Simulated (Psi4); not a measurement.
**CHP (SMILES C#P): a chain of runs**

Wanted: a structure relaxation (B3LYP/6-311G**), then the harmonic vibrations, then the energy (CCSD(T)/cc-pVTZ), then the vertical excitations (TD-B3LYP/6-311G**) of CHP. 

The calculation is run with Psi4 1.11.

**Experimental background.**

From NIST CCCBDB, for the gas: dipole moment 0.39 D.

The runs below are set against these values where they give the same quantity.

## (1) The molecule

The species is CHP (3 atoms), meant as a singlet with charge 0. As SMILES, `C#P`. The coordinates come from a GFN2-xTB relaxation. The run starts from this shape.

Bond lengths: C1–P2 1.547 Å, C1–H3 1.056 Å. Angles: P2–C1–H3 179.7°.

## (2) A geometry optimisation at B3LYP/6-311G(d,p) (density fitting) (run 1)

run.py reads:

```python
import psi4

psi4.set_memory(1600000000)
psi4.set_num_threads(1)
psi4.set_output_file('chp.out', False)

m = psi4.geometry("""
C     -0.25908145     0.11308121    -0.12555340
P      2.17171106    -0.96882479     1.08509964
H     -1.91262961     0.85574358    -0.95954623
units au
symmetry c1
""")

options = {'basis': '6-311G**', 'reference': 'rks', 'geom_maxiter': 60}
psi4.set_options(options)

e = psi4.optimize('b3lyp')
print('E =', round(e, 9))
print(m.to_string(dtype='xyz', units='Angstrom'))
```

Launch:

```console
$ python run.py
```

chp.out:

```text
[...]
  Running in c1 symmetry.
[...]
  Nuclear repulsion =   36.845191639399886
[...]
  Multiplicity = 1
[...]
  Nalpha       = 11
  Nbeta        = 11
[...]
    Number of basis functions: 50
[...]
   @DF-RKS iter   1:  -379.70708754776803   -1.50238e-01   1.64050e-02 DIIS/ADIIS
[...]
   @DF-RKS iter   6:  -380.03304752162813   -3.97904e-13   4.27587e-09 DIIS
[...]
  @DF-RKS Final Energy:  -380.03304752162813
   => Energetics <=
    Nuclear Repulsion Energy =             36.9389903992381434
    One-Electron Energy =                -596.9038231391557474
    Two-Electron Energy =                 203.2955718939509495
    DFT Exchange-Correlation Energy =     -23.3637866756614478
    Empirical Dispersion Energy =           0.0000000000000000
    VV10 Nonlocal Energy =                  0.0000000000000000
    Total Energy =                       -380.0330475216280774
[...]
  -Total Gradient:
     Atom            X                  Y                   Z
    ------   -----------------  -----------------  -----------------
       1       -0.000108094323     0.000023599046     0.000000000000
       2        0.000031605832    -0.000029235167     0.000000000000
       3        0.000069056253    -0.000005894580    -0.000000000000
[...]
    Final optimized geometry and variables:
    Molecular point group: c1
    Full point group: Cs
    Geometry (in Bohr), charge = 0, multiplicity = 1:
    C            1.099981996574     1.672899318434     0.000000000000
    P           -0.498289693285    -0.757586641046    -0.000000000000
    H            2.216776063051     3.364191584161    -0.000000000000
[...]
```

The script printed:

```text
Optimizer: Optimization complete!
E = -380.033047522
3
0 1 CHP
C                     0.582085404734     0.885260195061     0.000000000000
P                    -0.263683549998    -0.400897585550     0.000000000000
H                     1.173067373726     1.780253518666     0.000000000000
```

Wall time 8.1 s (1 thread of AMD EPYC 7R13 (Zen 3), shared host); peak memory 0.32 GiB.

Step by step:

| step | energy from the first frame kept (eV) | largest force (eV/Å) |
| --- | --- | --- |
| 0 | 0.0000 | 1.1373 |
| 1 | -0.0072 | 0.0459 |
| 2 | -0.0072 | 0.0057 |

After the run. Bond lengths: C1–P2 1.539 Å, C1–H3 1.073 Å. Angles: P2–C1–H3 179.9°.

## (3) Vibrational wavenumbers at B3LYP/6-311G(d,p) (density fitting) (run 2)

job.inp reads:

```
memory 1600 MB

molecule m {
  0 1
  C      0.000000     0.000000    -0.155606
  P      0.000000     0.000000     1.383720
  H      0.000000     0.000000    -1.228113
}

set {
  basis 6-311G**
  t 600.0
  rotational_symmetry_number 1
}

result, w = freq('b3lyp', return_wfn=True)
```

Launch:

```console
$ psi4 -n 1 job.inp job.out
```

job.out:

```text
[...]
  Running in c2v symmetry.
[...]
  Nuclear repulsion =   36.939008525998027
[...]
  Multiplicity = 1
[...]
  Nalpha       = 11
  Nbeta        = 11
[...]
    Number of basis functions: 50
[...]
   @DF-RKS iter   1:  -379.71208351014218   -1.49201e-01   2.68613e-02 DIIS/ADIIS
[...]
  Running in cs symmetry.
[...]
   @DF-RKS iter  11:  -380.03304745741235   -1.19371e-12   5.36453e-09 DIIS
[...]
  @DF-RKS Final Energy:  -380.03304745741235
   => Energetics <=
    Nuclear Repulsion Energy =             36.9389982247461077
    One-Electron Energy =                -596.9038424319534215
    Two-Electron Energy =                 203.2955832714557118
    DFT Exchange-Correlation Energy =     -23.3637865216607494
    Empirical Dispersion Energy =           0.0000000000000000
    VV10 Nonlocal Energy =                  0.0000000000000000
    Total Energy =                       -380.0330474574123514
[...]
  -Total Gradient:
     Atom            X                  Y                   Z
    ------   -----------------  -----------------  -----------------
       1        0.000000000000    -0.000128419412     0.000042462638
       2        0.000000000000     0.000052805190     0.000006003377
       3        0.000000000000     0.000075769578    -0.000034748377
[...]
  ==> Harmonic Vibrational Analysis <==
[...]
  Freq [cm^-1]                 722.0590            722.0590           1342.4489
[...]
  IR activ [km/mol]            84.4483             84.4483              0.5611
[...]
  Freq [cm^-1]                3352.6289
[...]
  IR activ [km/mol]            17.2170
[...]
  Total E_0, Enthalpy at 0 [K]                                                         -380.01906152 [Eh]
[...]
  Total H, Enthalpy at  600.00 [K]                                                     -380.01073615 [Eh]
[...]
```

Run time: 22 s. Hardware: 1 thread of AMD EPYC 7R13 (Zen 3), shared host; peak memory 0.31 GiB.

## (4) The energy at CCSD(T)/cc-pVTZ (run 3)

run.py reads:

```python
import psi4

psi4.set_memory(1600000000)
psi4.set_num_threads(1)
psi4.core.set_output_file('chp.out', False)

molecule = psi4.geometry("""
0 1
C     -0.131600     0.058291    -0.065104
P      1.147398    -0.512202     0.573822
H     -1.021612     0.456595    -0.511765
symmetry c1
""")

options = {'basis': 'cc-pVTZ', 'scf_type': 'pk', 'freeze_core': True}
psi4.set_options(options)

e, wfn = psi4.energy('ccsd(t)', molecule=molecule, return_wfn=True)
print(f'ccsd(t) energy: {e:.10f} Eh')
for k, v in sorted(psi4.core.scalar_variables().items()):
    print(f'{k:45s} {v:18.10f}')
```

Launch:

```console
$ python run.py
```

chp.out:

```text
[...]
  Running in c1 symmetry.
[...]
  Nuclear repulsion =   36.939005473188843
[...]
  Multiplicity = 1
[...]
  Nalpha       = 11
  Nbeta        = 11
[...]
    Number of basis functions: 78
[...]
   @RHF iter   1:  -379.10284079471029   -6.92593e-01   3.74102e-03 DIIS/ADIIS
[...]
   @RHF iter  10:  -379.15054037578392   -6.53699e-12   5.00256e-09 DIIS
[...]
  @RHF Final Energy:  -379.15054037578392
   => Energetics <=
    Nuclear Repulsion Energy =             36.9390054731888426
    One-Electron Energy =                -596.5154906525506249
    Two-Electron Energy =                 180.4259448035778348
    Total Energy =                       -379.1505403757838621
[...]
 Multipole Moments:
 ------------------------------------------------------------------------------------
     Multipole            Electronic (a.u.)      Nuclear  (a.u.)        Total (a.u.)
 ------------------------------------------------------------------------------------
 L = 1.  Multiply by 2.5417464519 to convert [e a0] to [Debye]
 Dipole X            :         -1.2507979            1.3423664            0.0915685
 Dipole Y            :         -1.9004742            2.0377586            0.1372844
 Dipole Z            :         -0.0000000           -0.0000000           -0.0000000
 Magnitude           :                                                    0.1650206
[...]
      * MP2 total energy                      = -379.451520204227904
[...]
      * CCSD total energy                     = -379.463683664190285
[...]
      * CCSD(T) total energy                  = -379.483723380679919
```

The script printed:

```text
ccsd(t) energy: -379.4837233807 Eh
(T) CORRECTION ENERGY                              -0.0200397165
CC D1 DIAGNOSTIC                                    0.0335796600
CC D2 DIAGNOSTIC                                    0.2037689133
CC NEW D1 DIAGNOSTIC                                0.0335796600
CC T1 DIAGNOSTIC                                    0.0163435292
CCSD CORRELATION ENERGY                            -0.3131432884
CCSD DOUBLES ENERGY                                -0.3131432884
CCSD ITERATIONS                                    13.0000000000
CCSD OPPOSITE-SPIN CORRELATION ENERGY              -0.2525835096
CCSD SAME-SPIN CORRELATION ENERGY                  -0.0605597788
CCSD SINGLES ENERGY                                 0.0000000000
CCSD TOTAL ENERGY                                -379.4636836642
CCSD(T) CORRELATION ENERGY                         -0.3331830049
CCSD(T) TOTAL ENERGY                             -379.4837233807
CURRENT CORRELATION ENERGY                         -0.3331830049
CURRENT ENERGY                                   -379.4837233807
CURRENT REFERENCE ENERGY                         -379.1505403758
DD SOLVATION ENERGY                                 0.0000000000
HF KINETIC ENERGY                                 379.0314676831
HF POTENTIAL ENERGY                              -758.1820080588
HF TOTAL ENERGY                                  -379.1505403758
HF VIRIAL RATIO                                     2.0003141499
MP2 CORRELATION ENERGY                             -0.3009798284
MP2 DOUBLES ENERGY                                 -0.3009798284
MP2 OPPOSITE-SPIN CORRELATION ENERGY               -0.2294086639
MP2 SAME-SPIN CORRELATION ENERGY                   -0.0715711645
MP2 SINGLES ENERGY                                 -0.0000000000
MP2 TOTAL ENERGY                                 -379.4515202042
NUCLEAR REPULSION ENERGY                           36.9390054732
ONE-ELECTRON ENERGY                              -596.5154906526
PCM POLARIZATION ENERGY                             0.0000000000
PE ENERGY                                           0.0000000000
SCF ITERATION ENERGY                             -379.1505403758
SCF ITERATIONS                                     10.0000000000
SCF TOTAL ENERGY                                 -379.1505403758
TWO-ELECTRON ENERGY                               180.4259448036
```

It took 19 s on 1 thread of AMD EPYC 7R13 (Zen 3), shared host; peak memory 0.5 GiB.

## (5) The excited states at TD-B3LYP/6-311G(d,p) (density fitting, save jk yes) (run 4)

chp.inp reads:

```
memory 1.6 GB

molecule {
  0 1
  C     -0.131600     0.058291    -0.065104
  P      1.147398    -0.512202     0.573822
  H     -1.021612     0.456595    -0.511765
  units angstrom
}

set {
  basis   6-311G**
  save_jk true
}

from psi4.driver.procrouting.response.scf_response import tdscf_excitations
e_tot, wfn = energy('b3lyp', return_wfn=True)
states = tdscf_excitations(wfn, states=4, tda=False)
```

Launch:

```console
$ psi4 chp.inp chp.out -n 1
```

chp.out:

```text
[...]
  Running in cs symmetry.
[...]
  Nuclear repulsion =   36.939005473188843
[...]
  Multiplicity = 1
[...]
  Nalpha       = 11
  Nbeta        = 11
[...]
    Number of basis functions: 50
[...]
   @DF-RKS iter   1:  -379.71208365855978   -1.49202e-01   2.07977e-02 ADIIS/DIIS
[...]
   @DF-RKS iter   9:  -380.03304752151138   -2.32421e-08   4.16165e-07 DIIS
[...]
  @DF-RKS Final Energy:  -380.03304752151138
   => Energetics <=
    Nuclear Repulsion Energy =             36.9390054731888426
    One-Electron Energy =                -596.9038275588083025
    Two-Electron Energy =                 203.2955572162438500
    DFT Exchange-Correlation Energy =     -23.3637826521357574
    Empirical Dispersion Energy =           0.0000000000000000
    VV10 Nonlocal Energy =                  0.0000000000000000
    Total Energy =                       -380.0330475215113779
[...]
 Multipole Moments:
 ------------------------------------------------------------------------------------
     Multipole            Electronic (a.u.)      Nuclear  (a.u.)        Total (a.u.)
 ------------------------------------------------------------------------------------
 L = 1.  Multiply by 2.5417464519 to convert [e a0] to [Debye]
 Dipole X            :         -1.2524753            1.3423664            0.0898911
 Dipole Y            :         -1.9029669            2.0377586            0.1347917
 Dipole Z            :          0.0000000            0.0000000            0.0000000
 Magnitude           :                                                    0.1620161
[...]
                                    Excitation Energy         Total Energy        Oscillator Strength             Rotatory Strength
[...]
Excited State    1 (1 App):   0.17015 au   267.79 nm f = 0.0000
[...]
Excited State    2 (1 Ap):   0.18075 au   252.08 nm f = 0.0000
[...]
```

It took 8.4 s on 1 thread of AMD EPYC 7R13 (Zen 3), shared host; peak memory 0.28 GiB.

The roots found:

| excited state | energy (eV) | strength | label |
| --- | --- | --- | --- |
| 1 | 4.630 | 0.0000 | App 1 |
| 2 | 4.919 | 0.0000 | Ap 1 |
| 3 | 4.919 | 0.0000 | App 1 |
| 4 | 7.538 | 0.0547 | Ap 1 |

## (6) What came out

| quantity | value |
| --- | --- |
| run 1, B3LYP/6-311G**: total energy at the end | -380.03305 Eh |
| run 1, B3LYP/6-311G**: dipole moment | 0.41 D |
| run 1, B3LYP/6-311G**: HOMO energy | -7.93 eV |
| run 1, B3LYP/6-311G**: LUMO energy | -1.53 eV |
| run 1, B3LYP/6-311G**: HOMO–LUMO gap | 6.40 eV |
| run 2, B3LYP/6-311G**: lowest harmonic wavenumber | 722 cm⁻¹ |
| run 2, B3LYP/6-311G**: highest harmonic wavenumber | 3353 cm⁻¹ |
| run 2, B3LYP/6-311G**: zero-point energy | 36.7 kJ/mol |
| run 2, B3LYP/6-311G**: ideal-gas entropy at 600 K (symmetry number 1 as used) | 58.1 cal/(mol K) |
| run 3, CCSD(T)/cc-pVTZ: total energy | -379.48372 Eh |
| run 3, CCSD(T)/cc-pVTZ: HOMO energy (Hartree–Fock orbitals) | -10.40 eV |
| run 3, CCSD(T)/cc-pVTZ: LUMO energy (Hartree–Fock orbitals) | 2.16 eV |
| run 3, CCSD(T)/cc-pVTZ: HOMO–LUMO gap (Hartree–Fock orbitals) | 12.55 eV |
| run 3, CCSD(T)/cc-pVTZ: correlation energy (6 core orbitals frozen) | -333.2 mEh |
| run 3, CCSD(T)/cc-pVTZ: (T) correction | -20.04 mEh |
| run 3, CCSD(T)/cc-pVTZ: T1 diagnostic | 0.016 |
| run 4, TD-B3LYP/6-311G**: ground-state or mean-field energy | -380.03305 Eh |
| run 4, TD-B3LYP/6-311G**: dipole moment (B3LYP Kohn–Sham density) | 0.41 D |
| run 4, TD-B3LYP/6-311G**: HOMO energy (B3LYP Kohn–Sham orbitals) | -7.93 eV |
| run 4, TD-B3LYP/6-311G**: LUMO energy (B3LYP Kohn–Sham orbitals) | -1.53 eV |
| run 4, TD-B3LYP/6-311G**: HOMO–LUMO gap (B3LYP Kohn–Sham orbitals) | 6.40 eV |
| run 4, TD-B3LYP/6-311G**: lowest excitation energy | 4.63 eV |

In words: The optimisation (run 1, B3LYP/6-311G**) took 3 steps and changed the energy by -0.007 eV. All 4 modes (run 2, B3LYP/6-311G**) are real, so the shape is a minimum at this level. At B3LYP/6-311G**: Experiment gives 0.39 D for the dipole moment (NIST CCCBDB), so the computed value is 0.02 D (6 %) too high. The triples (run 3, CCSD(T)/cc-pVTZ) make up 6.0 % of the correlation energy. The brightest of the 4 transitions from the ground state lies at 7.54 eV (164 nm, f = 0.055); the lowest, at 4.63 eV, has f = 0.000.
